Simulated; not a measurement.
# CHN (singlet): trial inputs and their diagnosis at distance N1–H3 = 1.071 Å

3 inputs are run for CHN (singlet) as typed; the log has to tell whether the result can be used and what must change.

Method: the settings change from run to run; program: unnamed code, Gaussian basis.

22 further runs of the same task are left out: 1 for a mislabelled method, 12 that didn't finish, 9 set aside as unsound or not needed.

## Step 1: The system

The geometry derives from a PBE0/def2-TZVP stationary point (not a proven minimum). One bond is set to the value named and the two fragments are kept rigid.

3 atoms, charge 0, spin multiplicity 1.

Atoms are counted from 1 here; the program's logs count them from 0.

Bond lengths: N1–C2 1.163 Å, N1–H3 1.071 Å. Angles: C2–N1–H3 180.0°.

## Step 2: Try 1

File in.yaml:

```yaml
crystal:
  periodic: [false, false, false]
  atoms:
    - {symbol: N, position_ang: [0.000000, 0.000000, 0.030823]}
    - {symbol: C, position_ang: [0.000000, 0.000000, -1.132645]}
    - {symbol: H, position_ang: [0.000000, 0.000000, 1.101823]}
basis:
  gaussian: {orbitals: cc-pVTZ}
correlation: {active_space: {window: {electrons: 2, orbitals: 2}}}
scf: {lower_state_search: light}
magnetization: {spin_polarized: true, initial_magnetization: 0}
```

Command:

```bash
$ dft run in.yaml --threads 1 --pin off --events-out ev --progress --plain --max-ram 2393MiB
```

The program printed:

```text
Error: invalid value for `correlation.active_space`: it starts from restricted Hartree–Fock orbitals; set hamiltonian.xc: hf without magnetization.spin_polarized
```

Wall time 0.03 s (1 thread of Arm Neoverse V1, shared host).

**Diagnosis.** The run was refused. An active space is asked on unrestricted orbitals. Cure: drop spin_polarized: true.

## Step 3: Try 2

File in.yaml:

```yaml
crystal:
  periodic: [false, false, false]
  atoms:
    - {symbol: N, position_ang: [0.000000, 0.000000, 0.030823]}
    - {symbol: C, position_ang: [0.000000, 0.000000, -1.132645]}
    - {symbol: H, position_ang: [0.000000, 0.000000, 1.101823]}
basis:
  gaussian: {orbitals: 6-31G}
correlation: {active_space: {window: {electrons: 2, orbitals: 200}}}
```

Same command.

The program printed:

```text
Functional definition: HF
  name "HF"
  cite "Fock, Z. Phys. 61, 126 (1930) doi:10.1007/BF01340294"
  parent pbe
  exchange = exact_x
  correlation = 0
291 factors; integrals over basis functions are off by at most 2.0e-4 eV
mean field evaluation 1: about -2524.7717 eV, gradient 1.6e1 eV
mean field evaluation 2: about -2524.7802 eV, gradient 1.6e1 eV
mean field evaluation 4: about -2525.4046 eV, gradient 2.9e0 eV
mean field evaluation 8: about -2525.4265 eV, gradient 1.1e-2 eV
mean field -2525.42645638 eV, -92.8077104764 hartree, gradient 2.3e-6 eV, S^2 0.000000; 0 other end points of the search recorded, 0 dependent functions left out
reference -2525.42645638 eV, -92.8077104764 hartree; 7, 7 occupied and 13, 13 virtual orbitals, 291 factors
Error: 2 electrons in 200 orbitals form no window around the highest filled level of the reference
```

Wall time 0.09 s (1 thread of Arm Neoverse V1, shared host).

**Diagnosis.** The run stopped with an error. The active window can't be built from these electrons and orbitals. Fix: choose counts that fit the spin, the electrons and the basis.

## Step 4: Try 3

File in.yaml:

```yaml
crystal:
  periodic: [false, false, false]
  atoms:
    - {symbol: N, position_ang: [0.000000, 0.000000, 0.030823]}
    - {symbol: C, position_ang: [0.000000, 0.000000, -1.132645]}
    - {symbol: H, position_ang: [0.000000, 0.000000, 1.101823]}
basis:
  gaussian: {orbitals: def2-SVP}
hamiltonian: {xc: r2scan}
correlation: {method: sc_nevpt2, electrons: all, active_space: {window: {electrons: 2, orbitals: 2}}}
scf: {lower_state_search: full}
```

The command is unchanged.

The program printed:

```text
Error: invalid value for `correlation.active_space`: it starts from restricted Hartree–Fock orbitals; set hamiltonian.xc: hf without magnetization.spin_polarized
```

Wall time 0.03 s (1 thread of Arm Neoverse V1, shared host).

**Diagnosis.** The run was refused. An active space is asked on a functional's orbitals. Cure: start from Hartree-Fock.

## Step 5: Summary

| try | level | ended | cause | time |
| --- | --- | --- | --- | --- |
| 1 | CASSCF(2,2)/cc-pVTZ | refused | an active space is asked on unrestricted orbitals | 0.03 s |
| 2 | CASSCF(2,200)/6-31G | stopped by an error | the active window can't be built from these electrons and orbitals | 0.09 s |
| 3 | NEVPT2(2,2)/def2-SVP | refused | an active space is asked on a functional's orbitals | 0.03 s |

2 refused, 1 stopped by an error.
